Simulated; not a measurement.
# AlSiH3 (triplet): B3LYP, r2SCANh, BHLYP over a scan of the distance Al1–H4 along a hydrogen transfer, cc-pVDZ

How well do these functionals follow the top wave-function level for AlSiH3 (triplet) over a scan of the distance Al1–H4 along a hydrogen transfer?

Computed with an electronic-structure code, Gaussian basis. Level: cc-pVDZ, all electrons in the functionals.

The runs, in order: B3LYP, r2SCANh, BHLYP, at 1.475 Å; 1.586 Å; 1.706 Å; 1.827 Å; 1.948 Å; 2.068 Å; 2.189 Å; 2.309 Å; 2.430 Å.

16 further runs of the same task are left out: 7 for a known fault of the program, 2 for a mislabelled method, 6 that didn't finish, 1 set aside as unsound or not needed.

### Step 1. What is computed

The geometry derives from fragments relaxed apart (PBE0/def2-TZVP) and kept rigid, so it is no stationary point. A hydrogen atom is moved between rigid fragments.

5 atoms, charge 0, spin multiplicity 3.

Atoms are counted from 1 here; the program's logs count them from 0.

Bond lengths: Al1–H2 1.586 Å, Al1–H3 1.586 Å, Al1–H4 1.586 Å. Angles: H2–Al1–H3 120.0°, H2–Al1–H4 120.0°, H3–Al1–H4 120.0°.

No dispersion term is added. B3LYP takes the VWN-RPA correlation.

The geometry shown and the zero of energy belong to the point 1.586 Å. The yardstick, UCCSDT(Q), and other wave-function levels (R restricted, U unrestricted, valence and pair active spaces) come from earlier runs.

### Step 2. B3LYP, 1.475 Å

The input, in.yaml:

```yaml
crystal:
  periodic: [false, false, false]
  atoms:
    - {symbol: Al, position_ang: [-1.869126, 0.000000, 0.000000]}
    - {symbol: H, position_ang: [-2.662050, 1.373384, 0.000000]}
    - {symbol: H, position_ang: [-2.662050, -1.373384, 0.000000]}
    - {symbol: H, position_ang: [-0.394126, 0.000000, 0.000000]}
    - {symbol: Si, position_ang: [2.000874, 0.000000, 0.000000]}
basis:
  gaussian: {orbitals: cc-pVDZ}
magnetization: {spin_polarized: true, initial_magnetization: 2}
hamiltonian: {xc: {name: B3LYP}}
```

Run with:

```console
> dft run in.yaml --threads 1 --pin off --events-out ev --progress --plain --max-ram 2393MiB
```

The log of the run, cut to the lines that bear on the results:

```text
Functional definition: B3LYP
  name "B3LYP"
  cite "Stephens, Devlin, Chabalowski & Frisch, J. Phys. Chem. 98, 11623 (1994) doi:10.1021/j100096a001"
  cite "Becke, Phys. Rev. A 38, 3098 (1988) doi:10.1103/PhysRevA.38.3098"
  cite "Lee, Yang & Parr, Phys. Rev. B 37, 785 (1988) doi:10.1103/PhysRevB.37.785"
  cite "Vosko, Wilk & Nusair, Can. J. Phys. 58, 1200 (1980) doi:10.1139/p80-159"
[...]
493 factors; integrals over basis functions are off by at most 1.2e-3 eV
[...]
mean field -14520.32018828 eV, -533.6119246926 hartree, gradient 1.5e-5 eV, S^2 2.003760; 2 other end points of the search recorded, 0 dependent functions left out
reference -14520.32042965 eV, -533.6119335628 hartree; 16, 14 occupied and 35, 37 virtual orbitals, 493 factors
Total energy: -14520.32042965 eV, -533.6119335628 hartree
```

Run time: 3.2 s. Hardware: 1 thread of Intel Xeon Platinum 8488C, shared host.

From the report: ⟨S²⟩ of the determinant 2.004 (pure triplet: 2.00).

### Step 3. B3LYP, 1.586 Å

The input, in.yaml:

```yaml
crystal:
  periodic: [false, false, false]
  atoms:
    - {symbol: Al, position_ang: [-1.871050, 0.000000, 0.000000]}
    - {symbol: H, position_ang: [-2.663973, 1.373384, 0.000000]}
    - {symbol: H, position_ang: [-2.663973, -1.373384, 0.000000]}
    - {symbol: H, position_ang: [-0.285202, 0.000000, 0.000000]}
    - {symbol: Si, position_ang: [1.998950, 0.000000, 0.000000]}
basis:
  gaussian: {orbitals: cc-pVDZ}
magnetization: {spin_polarized: true, initial_magnetization: 2}
hamiltonian: {xc: {name: B3LYP}}
```

The command is unchanged.

The log of the run, cut to the lines that bear on the results:

```text
Functional definition: B3LYP
  name "B3LYP"
  cite "Stephens, Devlin, Chabalowski & Frisch, J. Phys. Chem. 98, 11623 (1994) doi:10.1021/j100096a001"
  cite "Becke, Phys. Rev. A 38, 3098 (1988) doi:10.1103/PhysRevA.38.3098"
  cite "Lee, Yang & Parr, Phys. Rev. B 37, 785 (1988) doi:10.1103/PhysRevB.37.785"
  cite "Vosko, Wilk & Nusair, Can. J. Phys. 58, 1200 (1980) doi:10.1139/p80-159"
[...]
493 factors; integrals over basis functions are off by at most 1.3e-3 eV
[...]
mean field -14520.48046111 eV, -533.6178146107 hartree, gradient 2.8e-5 eV, S^2 2.003960; 2 other end points of the search recorded, 0 dependent functions left out
reference -14520.48070226 eV, -533.6178234727 hartree; 16, 14 occupied and 35, 37 virtual orbitals, 493 factors
Total energy: -14520.48070226 eV, -533.6178234727 hartree
```

It took 2.8 s on 1 thread of Intel Xeon Platinum 8488C, shared host.

From the report: ⟨S²⟩ of the determinant 2.004 (pure triplet: 2.00).

### Step 4. B3LYP, 1.706 Å

The input, in.yaml:

```yaml
crystal:
  periodic: [false, false, false]
  atoms:
    - {symbol: Al, position_ang: [-1.873135, 0.000000, 0.000000]}
    - {symbol: H, position_ang: [-2.666058, 1.373384, 0.000000]}
    - {symbol: H, position_ang: [-2.666058, -1.373384, 0.000000]}
    - {symbol: H, position_ang: [-0.167135, 0.000000, 0.000000]}
    - {symbol: Si, position_ang: [1.996865, 0.000000, 0.000000]}
basis:
  gaussian: {orbitals: cc-pVDZ}
magnetization: {spin_polarized: true, initial_magnetization: 2}
hamiltonian: {xc: {name: B3LYP}}
```

Launched as before.

The log of the run, cut to the lines that bear on the results:

```text
Functional definition: B3LYP
  name "B3LYP"
  cite "Stephens, Devlin, Chabalowski & Frisch, J. Phys. Chem. 98, 11623 (1994) doi:10.1021/j100096a001"
  cite "Becke, Phys. Rev. A 38, 3098 (1988) doi:10.1103/PhysRevA.38.3098"
  cite "Lee, Yang & Parr, Phys. Rev. B 37, 785 (1988) doi:10.1103/PhysRevB.37.785"
  cite "Vosko, Wilk & Nusair, Can. J. Phys. 58, 1200 (1980) doi:10.1139/p80-159"
[...]
493 factors; integrals over basis functions are off by at most 1.6e-3 eV
[...]
mean field -14520.48679808 eV, -533.6180474898 hartree, gradient 3.6e-5 eV, S^2 2.004243; 3 other end points of the search recorded, 0 dependent functions left out
reference -14520.48703917 eV, -533.6180563499 hartree; 16, 14 occupied and 35, 37 virtual orbitals, 493 factors
Total energy: -14520.48703917 eV, -533.6180563499 hartree
```

Wall time 2.7 s (1 thread of Intel Xeon Platinum 8488C, shared host).

From the report: ⟨S²⟩ of the determinant 2.004 (pure triplet: 2.00).

From 1.586 Å: -0.6 kJ/mol.

### Step 5. B3LYP, 1.827 Å

The input, in.yaml:

```yaml
crystal:
  periodic: [false, false, false]
  atoms:
    - {symbol: Al, position_ang: [-1.875234, 0.000000, 0.000000]}
    - {symbol: H, position_ang: [-2.668158, 1.373384, 0.000000]}
    - {symbol: H, position_ang: [-2.668158, -1.373384, 0.000000]}
    - {symbol: H, position_ang: [-0.048234, 0.000000, 0.000000]}
    - {symbol: Si, position_ang: [1.994766, 0.000000, 0.000000]}
basis:
  gaussian: {orbitals: cc-pVDZ}
magnetization: {spin_polarized: true, initial_magnetization: 2}
hamiltonian: {xc: {name: B3LYP}}
```

Same command.

The log of the run, cut to the lines that bear on the results:

```text
Functional definition: B3LYP
  name "B3LYP"
  cite "Stephens, Devlin, Chabalowski & Frisch, J. Phys. Chem. 98, 11623 (1994) doi:10.1021/j100096a001"
  cite "Becke, Phys. Rev. A 38, 3098 (1988) doi:10.1103/PhysRevA.38.3098"
  cite "Lee, Yang & Parr, Phys. Rev. B 37, 785 (1988) doi:10.1103/PhysRevB.37.785"
  cite "Vosko, Wilk & Nusair, Can. J. Phys. 58, 1200 (1980) doi:10.1139/p80-159"
[...]
494 factors; integrals over basis functions are off by at most 1.9e-3 eV
[...]
mean field -14520.38787876 eV, -533.6144122719 hartree, gradient 1.2e-5 eV, S^2 2.004619; 2 other end points of the search recorded, 0 dependent functions left out
reference -14520.38812036 eV, -533.6144211507 hartree; 16, 14 occupied and 35, 37 virtual orbitals, 494 factors
Total energy: -14520.38812036 eV, -533.6144211507 hartree
```

Run time: 3.4 s. Hardware: 1 thread of Intel Xeon Platinum 8488C, shared host.

From the report: ⟨S²⟩ of the determinant 2.005 (pure triplet: 2.00).

From 1.586 Å: +8.9 kJ/mol.

### Step 6. B3LYP, 1.948 Å

The input, in.yaml:

```yaml
crystal:
  periodic: [false, false, false]
  atoms:
    - {symbol: Al, position_ang: [-1.877333, 0.000000, 0.000000]}
    - {symbol: H, position_ang: [-2.670257, 1.373384, 0.000000]}
    - {symbol: H, position_ang: [-2.670257, -1.373384, 0.000000]}
    - {symbol: H, position_ang: [0.070667, 0.000000, 0.000000]}
    - {symbol: Si, position_ang: [1.992667, 0.000000, 0.000000]}
basis:
  gaussian: {orbitals: cc-pVDZ}
magnetization: {spin_polarized: true, initial_magnetization: 2}
hamiltonian: {xc: {name: B3LYP}}
```

Same command.

The log of the run, cut to the lines that bear on the results:

```text
Functional definition: B3LYP
  name "B3LYP"
  cite "Stephens, Devlin, Chabalowski & Frisch, J. Phys. Chem. 98, 11623 (1994) doi:10.1021/j100096a001"
  cite "Becke, Phys. Rev. A 38, 3098 (1988) doi:10.1103/PhysRevA.38.3098"
  cite "Lee, Yang & Parr, Phys. Rev. B 37, 785 (1988) doi:10.1103/PhysRevB.37.785"
  cite "Vosko, Wilk & Nusair, Can. J. Phys. 58, 1200 (1980) doi:10.1139/p80-159"
[...]
495 factors; integrals over basis functions are off by at most 1.9e-3 eV
[...]
mean field -14520.22968418 eV, -533.6085987283 hartree, gradient 1.4e-5 eV, S^2 2.005132; 14 other end points of the search recorded, 0 dependent functions left out
reference -14520.22992652 eV, -533.6086076341 hartree; 16, 14 occupied and 35, 37 virtual orbitals, 495 factors
Total energy: -14520.22992652 eV, -533.6086076341 hartree
```

Run time: 12 s. Hardware: 1 thread of Intel Xeon Platinum 8488C, shared host.

From the report: ⟨S²⟩ of the determinant 2.005 (pure triplet: 2.00).

From 1.586 Å: +24.2 kJ/mol.

### Step 7. B3LYP, 2.068 Å

The input, in.yaml:

```yaml
crystal:
  periodic: [false, false, false]
  atoms:
    - {symbol: Al, position_ang: [-1.879416, 0.000000, 0.000000]}
    - {symbol: H, position_ang: [-2.672339, 1.373384, 0.000000]}
    - {symbol: H, position_ang: [-2.672339, -1.373384, 0.000000]}
    - {symbol: H, position_ang: [0.188584, 0.000000, 0.000000]}
    - {symbol: Si, position_ang: [1.990584, 0.000000, 0.000000]}
basis:
  gaussian: {orbitals: cc-pVDZ}
magnetization: {spin_polarized: true, initial_magnetization: 2}
hamiltonian: {xc: {name: B3LYP}}
```

Same command.

The log of the run, cut to the lines that bear on the results:

```text
Functional definition: B3LYP
  name "B3LYP"
  cite "Stephens, Devlin, Chabalowski & Frisch, J. Phys. Chem. 98, 11623 (1994) doi:10.1021/j100096a001"
  cite "Becke, Phys. Rev. A 38, 3098 (1988) doi:10.1103/PhysRevA.38.3098"
  cite "Lee, Yang & Parr, Phys. Rev. B 37, 785 (1988) doi:10.1103/PhysRevB.37.785"
  cite "Vosko, Wilk & Nusair, Can. J. Phys. 58, 1200 (1980) doi:10.1139/p80-159"
[...]
495 factors; integrals over basis functions are off by at most 1.9e-3 eV
[...]
mean field -14520.03777916 eV, -533.6015463489 hartree, gradient 2.7e-6 eV, S^2 2.005865; 13 other end points of the search recorded, 0 dependent functions left out
reference -14520.03802026 eV, -533.6015552093 hartree; 16, 14 occupied and 35, 37 virtual orbitals, 495 factors
Total energy: -14520.03802026 eV, -533.6015552093 hartree
```

Run time: 12 s. Hardware: 1 thread of Intel Xeon Platinum 8488C, shared host.

From the report: ⟨S²⟩ of the determinant 2.006 (pure triplet: 2.00).

From 1.586 Å: +42.7 kJ/mol.

### Step 8. B3LYP, 2.189 Å

The input, in.yaml:

```yaml
crystal:
  periodic: [false, false, false]
  atoms:
    - {symbol: Al, position_ang: [-1.881515, 0.000000, 0.000000]}
    - {symbol: H, position_ang: [-2.674439, 1.373384, 0.000000]}
    - {symbol: H, position_ang: [-2.674439, -1.373384, 0.000000]}
    - {symbol: H, position_ang: [0.307485, 0.000000, 0.000000]}
    - {symbol: Si, position_ang: [1.988485, 0.000000, 0.000000]}
basis:
  gaussian: {orbitals: cc-pVDZ}
magnetization: {spin_polarized: true, initial_magnetization: 2}
hamiltonian: {xc: {name: B3LYP}}
```

Launched as before.

The log of the run, cut to the lines that bear on the results:

```text
Functional definition: B3LYP
  name "B3LYP"
  cite "Stephens, Devlin, Chabalowski & Frisch, J. Phys. Chem. 98, 11623 (1994) doi:10.1021/j100096a001"
  cite "Becke, Phys. Rev. A 38, 3098 (1988) doi:10.1103/PhysRevA.38.3098"
  cite "Lee, Yang & Parr, Phys. Rev. B 37, 785 (1988) doi:10.1103/PhysRevB.37.785"
  cite "Vosko, Wilk & Nusair, Can. J. Phys. 58, 1200 (1980) doi:10.1139/p80-159"
[...]
495 factors; integrals over basis functions are off by at most 1.6e-3 eV
[...]
mean field -14519.80929182 eV, -533.5931495942 hartree, gradient 4.5e-6 eV, S^2 2.006907; 15 other end points of the search recorded, 0 dependent functions left out
reference -14519.80953049 eV, -533.5931583652 hartree; 16, 14 occupied and 35, 37 virtual orbitals, 495 factors
Total energy: -14519.80953049 eV, -533.5931583652 hartree
```

It took 14 s on 1 thread of Intel Xeon Platinum 8488C, shared host.

From the report: ⟨S²⟩ of the determinant 2.007 (pure triplet: 2.00).

From 1.586 Å: +64.8 kJ/mol.

### Step 9. B3LYP, 2.309 Å

The input, in.yaml:

```yaml
crystal:
  periodic: [false, false, false]
  atoms:
    - {symbol: Al, position_ang: [-1.883597, 0.000000, 0.000000]}
    - {symbol: H, position_ang: [-2.676521, 1.373384, 0.000000]}
    - {symbol: H, position_ang: [-2.676521, -1.373384, 0.000000]}
    - {symbol: H, position_ang: [0.425403, 0.000000, 0.000000]}
    - {symbol: Si, position_ang: [1.986403, 0.000000, 0.000000]}
basis:
  gaussian: {orbitals: cc-pVDZ}
magnetization: {spin_polarized: true, initial_magnetization: 2}
hamiltonian: {xc: {name: B3LYP}}
```

Launched as before.

The log of the run, cut to the lines that bear on the results:

```text
Functional definition: B3LYP
  name "B3LYP"
  cite "Stephens, Devlin, Chabalowski & Frisch, J. Phys. Chem. 98, 11623 (1994) doi:10.1021/j100096a001"
  cite "Becke, Phys. Rev. A 38, 3098 (1988) doi:10.1103/PhysRevA.38.3098"
  cite "Lee, Yang & Parr, Phys. Rev. B 37, 785 (1988) doi:10.1103/PhysRevB.37.785"
  cite "Vosko, Wilk & Nusair, Can. J. Phys. 58, 1200 (1980) doi:10.1139/p80-159"
[...]
495 factors; integrals over basis functions are off by at most 1.3e-3 eV
[...]
mean field -14519.58284904 eV, -533.5848279756 hartree, gradient 3.0e-6 eV, S^2 2.021588; 17 other end points of the search recorded, 0 dependent functions left out
reference -14519.58309378 eV, -533.5848369696 hartree; 16, 14 occupied and 35, 37 virtual orbitals, 495 factors
Total energy: -14519.58309378 eV, -533.5848369696 hartree
```

It took 18 s on 1 thread of Intel Xeon Platinum 8488C, shared host.

From the report: ⟨S²⟩ of the determinant 2.022 (pure triplet: 2.00).

From 1.586 Å: +86.6 kJ/mol.

### Step 10. B3LYP, 2.430 Å

The input, in.yaml:

```yaml
crystal:
  periodic: [false, false, false]
  atoms:
    - {symbol: Al, position_ang: [-1.885697, 0.000000, 0.000000]}
    - {symbol: H, position_ang: [-2.678620, 1.373384, 0.000000]}
    - {symbol: H, position_ang: [-2.678620, -1.373384, 0.000000]}
    - {symbol: H, position_ang: [0.544303, 0.000000, 0.000000]}
    - {symbol: Si, position_ang: [1.984303, 0.000000, 0.000000]}
basis:
  gaussian: {orbitals: cc-pVDZ}
magnetization: {spin_polarized: true, initial_magnetization: 2}
hamiltonian: {xc: {name: B3LYP}}
```

Same command.

The log of the run, cut to the lines that bear on the results:

```text
Functional definition: B3LYP
  name "B3LYP"
  cite "Stephens, Devlin, Chabalowski & Frisch, J. Phys. Chem. 98, 11623 (1994) doi:10.1021/j100096a001"
  cite "Becke, Phys. Rev. A 38, 3098 (1988) doi:10.1103/PhysRevA.38.3098"
  cite "Lee, Yang & Parr, Phys. Rev. B 37, 785 (1988) doi:10.1103/PhysRevB.37.785"
  cite "Vosko, Wilk & Nusair, Can. J. Phys. 58, 1200 (1980) doi:10.1139/p80-159"
[...]
495 factors; integrals over basis functions are off by at most 1.1e-3 eV
[...]
mean field -14519.36722443 eV, -533.5769039173 hartree, gradient 2.3e-6 eV, S^2 2.022909; 16 other end points of the search recorded, 0 dependent functions left out
reference -14519.36747343 eV, -533.5769130680 hartree; 16, 14 occupied and 35, 37 virtual orbitals, 495 factors
Total energy: -14519.36747343 eV, -533.5769130680 hartree
```

It took 18 s on 1 thread of Intel Xeon Platinum 8488C, shared host.

From the report: ⟨S²⟩ of the determinant 2.023 (pure triplet: 2.00).

From 1.586 Å: +107.4 kJ/mol.

[end of part 1 of 3]
